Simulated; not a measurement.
# SiC (singlet): the correlation ladder at distance Si1–C2 = 1.836 Å, cc-pVDZ

How much of the correlation energy of SiC (singlet) does each wave-function method recover here?

The runs use an electronic-structure code, Gaussian basis; cc-pVDZ, core rule «outside noble gas», up to 6 orbitals frozen.

The runs, in order: UHF; CCSD(T) on RHF; CCSD(T) on UHF; BCCD(T) on RHF; CISD; CCSDT(Q) on RHF; CCSDT(Q) on UHF; CCSDTQ on RHF; CASSCF and MRCISD+Q, 2 electrons in 2 orbitals; CASSCF and NEVPT2, 2 electrons in 2 orbitals; CASSCF and MRCISD+Q, 8 electrons in 8 orbitals; CASSCF and NEVPT2, 8 electrons in 8 orbitals.

31 further runs of the same task are left out: 4 for a known fault of the program, 1 for a mislabelled method, 17 that didn't finish, 9 set aside as unsound or not needed.

### 1 The system

The geometry derives from a PBE0/def2-TZVP stationary point (not a proven minimum). One bond is set to the value named and the two fragments are kept rigid.

2 atoms, charge 0, spin multiplicity 1.

Atoms are counted from 1 here; the program's logs count them from 0.

Bond lengths: Si1–C2 1.836 Å.

In the tables R marks a restricted determinant and U an unrestricted one; 'pair' is the active space of 2 electrons in 2 orbitals; 'valence' is the active space of 8 electrons in 8 orbitals; energies count from the table's Hartree-Fock row.

### 2 UHF

in.yaml reads:

```yaml
crystal:
  periodic: [false, false, false]
  atoms:
    - {symbol: Si, position_ang: [0.000000, 0.000000, 0.000000]}
    - {symbol: C, position_ang: [0.000000, 0.000000, 1.836000]}
basis:
  gaussian: {orbitals: cc-pVDZ}
magnetization: {spin_polarized: true, initial_magnetization: 0}
hamiltonian: {xc: hf}
output: {orbitals: {seedname: orbitals}}
```

Launch:

```console
> dft run in.yaml --threads 1 --pin off --events-out ev --progress --plain --max-ram 2393MiB
```

Output:

```text
Functional definition: HF
  name "HF"
  cite "Fock, Z. Phys. 61, 126 (1930) doi:10.1007/BF01340294"
  parent pbe
  exchange = exact_x
  correlation = 0
318 factors; integrals over basis functions are off by at most 8.6e-4 eV
mean field evaluation 1: about -8883.0854 eV, gradient 1.2e1 eV
mean field evaluation 2: about -8883.0879 eV, gradient 1.2e1 eV
mean field evaluation 4: about -8884.2973 eV, gradient 1.4e0 eV
mean field evaluation 8: about -8884.3898 eV, gradient 7.9e-2 eV
mean field evaluation 16: about -8884.6025 eV, gradient 1.4e0 eV
mean field evaluation 32: about -8887.2448 eV, gradient 2.1e-5 eV
mean field evaluation 64: about -8884.3899 eV, gradient 1.0e-1 eV
mean field evaluation 96: about -8887.1335 eV, gradient 3.9e-1 eV
mean field evaluation 128: about -8887.0496 eV, gradient 2.6e-1 eV
mean field evaluation 160: about -8886.8826 eV, gradient 2.3e-1 eV
mean field evaluation 192: about -8886.9423 eV, gradient 1.5e0 eV
mean field evaluation 224: about -8886.7736 eV, gradient 9.4e-1 eV
mean field evaluation 256: about -8886.6732 eV, gradient 1.5e-1 eV
mean field evaluation 288: about -8886.8949 eV, gradient 4.4e-3 eV
mean field evaluation 320: about -8884.2949 eV, gradient 1.4e0 eV
mean field evaluation 352: about -8884.4017 eV, gradient 6.8e0 eV
mean field -8887.24480832 eV, -326.6002227150 hartree, gradient 8.6e-6 eV, S^2 1.680705; 14 other end points of the search recorded, 0 dependent functions left out
reference -8887.24480832 eV, -326.6002227150 hartree; 10, 10 occupied and 22, 22 virtual orbitals, 318 factors
Total energy: -8887.24480832 eV, -326.6002227150 hartree
```

Run time: 1.2 s. Hardware: 1 thread of Arm Neoverse V2, shared host.

From the report: ⟨S²⟩ of the determinant 1.681 (pure singlet: 0.00). The determinant is far from a pure spin state, so its energy mixes those of several spin states (harmless only where they are near-degenerate, as at dissociation).

The unrestricted solution breaks the spin symmetry, so the restricted determinant is unstable here.

### 3 CCSD(T) on RHF

in.yaml reads:

```yaml
crystal:
  periodic: [false, false, false]
  atoms:
    - {symbol: Si, position_ang: [0.000000, 0.000000, 0.000000]}
    - {symbol: C, position_ang: [0.000000, 0.000000, 1.836000]}
basis:
  gaussian: {orbitals: cc-pVDZ}
magnetization: {spin_polarized: false}
correlation: {method: ccsd_t, electrons: outside_noble_gas}
```

The command is unchanged.

Output, shortened:

```text
Functional definition: HF
  name "HF"
  cite "Fock, Z. Phys. 61, 126 (1930) doi:10.1007/BF01340294"
  parent pbe
[...]
318 factors; integrals over basis functions are off by at most 8.6e-4 eV
[...]
mean field -8885.91059646 eV, -326.5511913335 hartree, gradient 1.2e-6 eV, S^2 0.000000; 10 other end points of the search recorded, 0 dependent functions left out; unrestricted orbitals would lower it
determinant -8885.91059646 eV, -326.5511913335 hartree, with singles and doubles -8891.51357091 eV, -326.7570968466 hartree
determinant -8884.38998791 eV, -326.4953099997 hartree, with singles and doubles -8891.42403322 eV, -326.7538063970 hartree
determinant -8885.91059646 eV, -326.5511913335 hartree, with singles and doubles -8891.51841289 eV, -326.7572747861 hartree
determinant -8884.38998791 eV, -326.4953099997 hartree, with singles and doubles -8891.41625617 eV, -326.7535205958 hartree
[...]
unrestricted determinant -8887.24480832 eV, -326.6002227150 hartree, S^2 1.6807
6 core orbitals not correlated: weight in the atoms' cores, before any rotation towards them, 1.000 or more for the frozen orbitals, at most 0.000 for the correlated occupied ones
reference -8884.38998791 eV, -326.4953099997 hartree; 4, 4 occupied and 22, 22 virtual orbitals, 318 factors
second order -6.41915230 eV of doubles, -0.00000000 eV of singles
cycle   1  -7.02626301 eV  change    5.2e-6 eV  update   4.5e-6
[...]
cycle   4  -7.02624572 eV  change    2.3e-6 eV  update   6.7e-7
perturbative correction -0.65449595 eV, -0.0240522825 hartree
WARN: the results are in doubt because among natural orbitals full CI differs from the method by -0.099 eV
Total energy: -8892.07072958 eV, -326.7775720499 hartree
In doubt: among natural orbitals full CI differs from the method by -0.099 eV
```

Wall time 1.7 s (1 thread of Arm Neoverse V2, shared host).

From the report: correlation -7.6807 eV; T1 0.068; largest double amplitude 0.15. Mind the lines of doubt at the end of the log.

### 4 CCSD(T) on UHF

in.yaml: that of step 3 with these lines changed.

```diff
@@ -7,3 +7,3 @@
   gaussian: {orbitals: cc-pVDZ}
-magnetization: {spin_polarized: false}
+magnetization: {spin_polarized: true, initial_magnetization: 0}
 correlation: {method: ccsd_t, electrons: outside_noble_gas}
```

Launched as before.

Output, shortened:

```text
Functional definition: HF
  name "HF"
  cite "Fock, Z. Phys. 61, 126 (1930) doi:10.1007/BF01340294"
  parent pbe
[...]
318 factors; integrals over basis functions are off by at most 8.6e-4 eV
[...]
mean field -8887.24480832 eV, -326.6002227150 hartree, gradient 2.4e-6 eV, S^2 1.680705; 40 other end points of the search recorded, 0 dependent functions left out
determinant -8887.24480832 eV, -326.6002227150 hartree, with singles and doubles -8892.13085980 eV, -326.7797817950 hartree
determinant -8887.10171705 eV, -326.5949642077 hartree, with singles and doubles -8892.16315439 eV, -326.7809685992 hartree
determinant -8887.05404311 eV, -326.5932122226 hartree, with singles and doubles -8892.04642021 eV, -326.7766786971 hartree
determinant -8886.92364835 eV, -326.5884203038 hartree, with singles and doubles -8892.14111335 eV, -326.7801586061 hartree
[...]
determinant -8886.86459052 eV, -326.5862499684 hartree, with singles and doubles -8892.16770417 eV, -326.7811358004 hartree
determinant -8886.67651529 eV, -326.5793383312 hartree, with singles and doubles -8892.21349665 eV, -326.7828186432 hartree
[...]
6 core orbitals not correlated: weight in the atoms' cores, before any rotation towards them, 1.000 or more for the frozen orbitals, at most 0.000 for the correlated occupied ones
reference -8886.67651531 eV, -326.5793383321 hartree; 4, 4 occupied and 22, 22 virtual orbitals, 318 factors
second order -4.62515489 eV of doubles, -0.00000000 eV of singles
cycle   1  -5.53697852 eV  change    2.8e-6 eV  update   5.8e-5
[...]
cycle   4  -5.53698871 eV  change   -9.2e-7 eV  update   5.3e-6
perturbative correction -0.38918022 eV, -0.0143021094 hartree
WARN: the results are in doubt because among natural orbitals full CI differs from the method by +0.754 eV
Total energy: -8892.60268424 eV, -326.7971210234 hartree
In doubt: among natural orbitals full CI differs from the method by +0.754 eV
```

It took 8.5 s on 1 thread of Arm Neoverse V2, shared host.

From the report: ⟨S²⟩ of the determinant 1.043 (pure singlet: 0.00); correlation -5.9262 eV; T1 0.039; largest double amplitude 0.16. The determinant is far from a pure spin state, so its energy mixes those of several spin states (harmless only where they are near-degenerate, as at dissociation). The program marks this result as in doubt; its last lines say why.

### 5 BCCD(T) on RHF

in.yaml reads:

```yaml
crystal:
  periodic: [false, false, false]
  atoms:
    - {symbol: Si, position_ang: [0.000000, 0.000000, 0.000000]}
    - {symbol: C, position_ang: [0.000000, 0.000000, 1.836000]}
basis:
  gaussian: {orbitals: cc-pVDZ}
magnetization: {spin_polarized: false}
correlation: {method: bccd_t, electrons: outside_noble_gas}
```

Launched as before.

Output, shortened:

```text
Functional definition: HF
  name "HF"
  cite "Fock, Z. Phys. 61, 126 (1930) doi:10.1007/BF01340294"
  parent pbe
[...]
318 factors; integrals over basis functions are off by at most 8.6e-4 eV
[...]
mean field -8885.91059646 eV, -326.5511913335 hartree, gradient 1.2e-6 eV, S^2 0.000000; 10 other end points of the search recorded, 0 dependent functions left out; unrestricted orbitals would lower it
determinant -8885.91059646 eV, -326.5511913335 hartree, with singles and doubles -8891.51357091 eV, -326.7570968466 hartree
determinant -8884.38998791 eV, -326.4953099997 hartree, with singles and doubles -8891.42403322 eV, -326.7538063970 hartree
determinant -8885.91059646 eV, -326.5511913335 hartree, with singles and doubles -8891.51841289 eV, -326.7572747861 hartree
determinant -8884.38998791 eV, -326.4953099997 hartree, with singles and doubles -8891.41625617 eV, -326.7535205958 hartree
[...]
unrestricted determinant -8887.24480832 eV, -326.6002227150 hartree, S^2 1.6807
6 core orbitals not correlated: weight in the atoms' cores, before any rotation towards them, 1.000 or more for the frozen orbitals, at most 0.000 for the correlated occupied ones
reference -8884.38998791 eV, -326.4953099997 hartree; 4, 4 occupied and 22, 22 virtual orbitals, 318 factors
second order -6.41915230 eV of doubles, -0.00000000 eV of singles
cycle   1  -6.76743702 eV  change    2.6e-1 eV  update   4.4e-2
[...]
cycle  14  -6.89378139 eV  change    1.7e-6 eV  update   2.3e-6
perturbative correction -0.78919168 eV, -0.0290022592 hartree
WARN: the results are in doubt because among natural orbitals full CI differs from the method by -0.122 eV
Total energy: -8892.07296097 eV, -326.7776540520 hartree
In doubt: among natural orbitals full CI differs from the method by -0.122 eV
```

It took 1.7 s on 1 thread of Arm Neoverse V2, shared host.

From the report: correlation -7.6830 eV; largest double amplitude 0.15. Mind the lines of doubt at the end of the log.

### 6 CISD

in.yaml reads:

```yaml
crystal:
  periodic: [false, false, false]
  atoms:
    - {symbol: Si, position_ang: [0.000000, 0.000000, 0.000000]}
    - {symbol: C, position_ang: [0.000000, 0.000000, 1.836000]}
basis:
  gaussian: {orbitals: cc-pVDZ}
correlation: {active_space: {ras: {orbitals: [4, 0, 22], electrons: 8, max_holes: 2, max_particles: 2}, fixed_orbitals: true}}
```

Same command.

Output:

```text
Functional definition: HF
  name "HF"
  cite "Fock, Z. Phys. 61, 126 (1930) doi:10.1007/BF01340294"
  parent pbe
  exchange = exact_x
  correlation = 0
318 factors; integrals over basis functions are off by at most 8.6e-4 eV
mean field evaluation 1: about -8883.0854 eV, gradient 1.7e1 eV
mean field evaluation 2: about -8883.0879 eV, gradient 1.7e1 eV
mean field evaluation 4: about -8884.2973 eV, gradient 2.0e0 eV
mean field evaluation 8: about -8884.3898 eV, gradient 1.1e-1 eV
mean field evaluation 16: about -8885.7164 eV, gradient 6.2e0 eV
mean field evaluation 32: about -8885.0130 eV, gradient 1.2e1 eV
mean field evaluation 64: about -8884.3908 eV, gradient 4.1e-1 eV
mean field -8885.91059646 eV, -326.5511913335 hartree, gradient 1.2e-6 eV, S^2 0.000000; 9 other end points of the search recorded, 0 dependent functions left out
reference -8885.91059646 eV, -326.5511913335 hartree; 10, 10 occupied and 22, 22 virtual orbitals, 318 factors
state -8891.03130726 eV, -326.7393739845 hartree
Total energy: -8891.03130726 eV, -326.7393739845 hartree
```

Wall time 0.78 s (1 thread of Arm Neoverse V2, shared host).

From the report: 2,923 determinants.

### 7 CCSDT(Q) on RHF

in.yaml reads:

```yaml
crystal:
  periodic: [false, false, false]
  atoms:
    - {symbol: Si, position_ang: [0.000000, 0.000000, 0.000000]}
    - {symbol: C, position_ang: [0.000000, 0.000000, 1.836000]}
basis:
  gaussian: {orbitals: cc-pVDZ}
magnetization: {spin_polarized: false}
correlation: {method: ccsdt_q, electrons: outside_noble_gas}
```

The command is unchanged.

Output, shortened:

```text
Functional definition: HF
  name "HF"
  cite "Fock, Z. Phys. 61, 126 (1930) doi:10.1007/BF01340294"
  parent pbe
[...]
584 factors; integrals over basis functions are off by at most 1.6e-7 eV
[...]
mean field -8885.91062044 eV, -326.5511922147 hartree, gradient 1.4e-6 eV, S^2 0.000000; 10 other end points of the search recorded, 0 dependent functions left out; unrestricted orbitals would lower it
[...]
determinant -8885.91062044 eV, -326.5511922147 hartree, with singles and doubles -8891.51362016 eV, -326.7570986565 hartree
determinant -8884.39001562 eV, -326.4953110183 hartree, with singles and doubles -8891.42407041 eV, -326.7538077639 hartree
determinant -8885.91062044 eV, -326.5511922147 hartree, with singles and doubles -8891.51846086 eV, -326.7572765489 hartree
determinant -8884.39001562 eV, -326.4953110183 hartree, with singles and doubles -8891.41629414 eV, -326.7535219914 hartree
[...]
unrestricted determinant -8887.24484227 eV, -326.6002239624 hartree, S^2 1.6807
6 core orbitals not correlated: weight in the atoms' cores, before any rotation towards them, 1.000 or more for the frozen orbitals, at most 0.000 for the correlated occupied ones
reference -8884.39001562 eV, -326.4953110183 hartree; 4, 4 occupied and 22, 22 virtual orbitals, 584 factors
second order -6.41917872 eV of doubles, -0.00000000 eV of singles
cycle   1  -6.09458338 eV  change    3.2e-1 eV  update   2.1e-1
[...]
cycle  25  -7.68884524 eV  change   -4.0e-7 eV  update   1.2e-7
perturbative correction -0.15656830 eV, -0.0057537788 hartree
Total energy: -8892.23542916 eV, -326.7836246480 hartree
```

Run time: 3 s. Hardware: 1 thread of Arm Neoverse V2, shared host.

From the report: correlation -7.8454 eV; T1 0.071; largest double amplitude 0.23.

### 8 CCSDT(Q) on UHF

in.yaml: that of step 7 with these lines changed.

```diff
@@ -7,3 +7,3 @@
   gaussian: {orbitals: cc-pVDZ}
-magnetization: {spin_polarized: false}
+magnetization: {spin_polarized: true, initial_magnetization: 0}
 correlation: {method: ccsdt_q, electrons: outside_noble_gas}
```

Same command.

Output, shortened:

```text
Functional definition: HF
  name "HF"
  cite "Fock, Z. Phys. 61, 126 (1930) doi:10.1007/BF01340294"
  parent pbe
[...]
584 factors; integrals over basis functions are off by at most 1.6e-7 eV
[...]
mean field -8887.24484227 eV, -326.6002239625 hartree, gradient 3.9e-6 eV, S^2 1.680708; 42 other end points of the search recorded, 0 dependent functions left out
determinant -8887.24484227 eV, -326.6002239625 hartree, with singles and doubles -8892.13090167 eV, -326.7797833336 hartree
determinant -8887.10175177 eV, -326.5949654836 hartree, with singles and doubles -8892.16319683 eV, -326.7809701587 hartree
determinant -8887.05407697 eV, -326.5932134672 hartree, with singles and doubles -8892.04646329 eV, -326.7766802802 hartree
determinant -8886.92368318 eV, -326.5884215838 hartree, with singles and doubles -8892.14115989 eV, -326.7801603160 hartree
[...]
determinant -8886.86462562 eV, -326.5862512585 hartree, with singles and doubles -8892.16774853 eV, -326.7811374306 hartree
determinant -8886.67654842 eV, -326.5793395487 hartree, with singles and doubles -8892.21353801 eV, -326.7828201632 hartree
[...]
6 core orbitals not correlated: weight in the atoms' cores, before any rotation towards them, 1.000 or more for the frozen orbitals, at most 0.000 for the correlated occupied ones
reference -8886.67654844 eV, -326.5793395495 hartree; 4, 4 occupied and 22, 22 virtual orbitals, 584 factors
second order -4.62517280 eV of doubles, -0.00000000 eV of singles
cycle   1  -5.02869147 eV  change   -4.0e-1 eV  update   1.2e-1
[...]
cycle  32  -6.20548788 eV  change    3.3e-7 eV  update   2.8e-7
perturbative correction -0.14948189 eV, -0.0054933581 hartree
WARN: the results are in doubt because among natural orbitals full CI differs from the method by +1.080 eV
Total energy: -8893.03151821 eV, -326.8128803811 hartree
In doubt: among natural orbitals full CI differs from the method by +1.080 eV
```

It took 17 s on 1 thread of Arm Neoverse V2, shared host.

From the report: ⟨S²⟩ of the determinant 1.043 (pure singlet: 0.00); correlation -6.3550 eV; T1 0.034; largest double amplitude 0.55. The determinant is far from a pure spin state, so its energy mixes those of several spin states (harmless only where they are near-degenerate, as at dissociation). The program marks this result as in doubt; its last lines say why.

### 9 CCSDTQ on RHF

in.yaml reads:

```yaml
crystal:
  periodic: [false, false, false]
  atoms:
    - {symbol: Si, position_ang: [0.000000, 0.000000, 0.000000]}
    - {symbol: C, position_ang: [0.000000, 0.000000, 1.836000]}
basis:
  gaussian: {orbitals: cc-pVDZ}
magnetization: {spin_polarized: false}
correlation: {method: ccsdtq, electrons: outside_noble_gas}
```

Same command.

Output, shortened:

```text
Functional definition: HF
  name "HF"
  cite "Fock, Z. Phys. 61, 126 (1930) doi:10.1007/BF01340294"
  parent pbe
[...]
584 factors; integrals over basis functions are off by at most 1.6e-7 eV
[...]
mean field -8885.91062044 eV, -326.5511922147 hartree, gradient 1.4e-6 eV, S^2 0.000000; 10 other end points of the search recorded, 0 dependent functions left out; unrestricted orbitals would lower it
[...]
determinant -8885.91062044 eV, -326.5511922147 hartree, with singles and doubles -8891.51362016 eV, -326.7570986565 hartree
determinant -8884.39001562 eV, -326.4953110183 hartree, with singles and doubles -8891.42407041 eV, -326.7538077639 hartree
determinant -8885.91062044 eV, -326.5511922147 hartree, with singles and doubles -8891.51846086 eV, -326.7572765489 hartree
determinant -8884.39001562 eV, -326.4953110183 hartree, with singles and doubles -8891.41629414 eV, -326.7535219914 hartree
[...]
unrestricted determinant -8887.24484227 eV, -326.6002239624 hartree, S^2 1.6807
6 core orbitals not correlated: weight in the atoms' cores, before any rotation towards them, 1.000 or more for the frozen orbitals, at most 0.000 for the correlated occupied ones
reference -8884.39001562 eV, -326.4953110183 hartree; 4, 4 occupied and 22, 22 virtual orbitals, 584 factors
second order -6.41917872 eV of doubles, -0.00000000 eV of singles
cycle   1  -6.09458338 eV  change    3.2e-1 eV  update   2.1e-1
[...]
cycle  30  -7.80991442 eV  change   -7.6e-9 eV  update   1.5e-7
Total energy: -8892.19993005 eV, -326.7823200796 hartree
```

It took 35 s on 1 thread of Arm Neoverse V2, shared host; peak memory 0.25 GiB.

From the report: correlation -7.8099 eV; T1 0.069; largest double amplitude 0.31.

### 10 CASSCF and MRCISD+Q, 2 electrons in 2 orbitals

in.yaml: that of step 9 with these lines changed.

```diff
@@ -7,3 +7,2 @@
   gaussian: {orbitals: cc-pVDZ}
-magnetization: {spin_polarized: false}
-correlation: {method: ccsdtq, electrons: outside_noble_gas}
+correlation: {method: fic_mrcisd_q, electrons: outside_noble_gas, active_space: {window: {electrons: 2, orbitals: 2}}}
```

Launched as before.

Output:

```text
Functional definition: HF
  name "HF"
  cite "Fock, Z. Phys. 61, 126 (1930) doi:10.1007/BF01340294"
  parent pbe
  exchange = exact_x
  correlation = 0
318 factors; integrals over basis functions are off by at most 8.6e-4 eV
mean field evaluation 1: about -8883.0854 eV, gradient 1.7e1 eV
mean field evaluation 2: about -8883.0879 eV, gradient 1.7e1 eV
mean field evaluation 4: about -8884.2973 eV, gradient 2.0e0 eV
mean field evaluation 8: about -8884.3898 eV, gradient 1.1e-1 eV
mean field evaluation 16: about -8885.7164 eV, gradient 6.2e0 eV
mean field evaluation 32: about -8885.0130 eV, gradient 1.2e1 eV
mean field evaluation 64: about -8884.3908 eV, gradient 4.1e-1 eV
mean field -8885.91059646 eV, -326.5511913335 hartree, gradient 1.2e-6 eV, S^2 0.000000; 9 other end points of the search recorded, 0 dependent functions left out; unrestricted orbitals would lower it
reference -8885.91059646 eV, -326.5511913335 hartree; 10, 10 occupied and 22, 22 virtual orbitals, 318 factors
state -8886.74894613 eV, -326.5820001156 hartree
contracted CI cycle   1: correlation 0.00000000 eV, 0.0000000000 hartree, residual 1.50e1 eV
contracted CI cycle   2: correlation -4.28672351 eV, -0.1575341833 hartree, residual 2.80e0 eV
contracted CI cycle   3: correlation -4.47449710 eV, -0.1644347353 hartree, residual 9.87e-1 eV
contracted CI cycle   4: correlation -4.50050404 eV, -0.1653904728 hartree, residual 3.67e-1 eV
contracted CI cycle   5: correlation -4.50490352 eV, -0.1655521508 hartree, residual 1.86e-1 eV
contracted CI cycle   6: correlation -4.50653392 eV, -0.1656120670 hartree, residual 1.37e-1 eV
contracted CI cycle   7: correlation -4.50721293 eV, -0.1656370201 hartree, residual 7.06e-2 eV
contracted CI cycle   8: correlation -4.50737295 eV, -0.1656429008 hartree, residual 3.45e-2 eV
contracted CI cycle   9: correlation -4.50741750 eV, -0.1656445379 hartree, residual 1.97e-2 eV
contracted CI cycle  10: correlation -4.50743040 eV, -0.1656450119 hartree, residual 1.00e-2 eV
contracted CI cycle  11: correlation -4.50743353 eV, -0.1656451268 hartree, residual 4.57e-3 eV
contracted CI cycle  12: correlation -4.50743425 eV, -0.1656451534 hartree, residual 2.41e-3 eV
contracted CI cycle  13: correlation -4.50743453 eV, -0.1656451638 hartree, residual 1.80e-3 eV
contracted CI cycle  14: correlation -4.50743466 eV, -0.1656451685 hartree, residual 9.43e-4 eV
contracted CI cycle  15: correlation -4.50743468 eV, -0.1656451694 hartree, residual 3.37e-4 eV
state -8886.74894613 eV, -326.5820001156 hartree; corrected -8891.80470193 eV, -326.7677957143 hartree
Total energy: -8891.80470193 eV, -326.7677957143 hartree
```

Run time: 0.9 s. Hardware: 1 thread of Arm Neoverse V2, shared host.

From the report: 4 determinants; active occupations 1.86, 0.14.

(Part 1 of 2 ends here.)
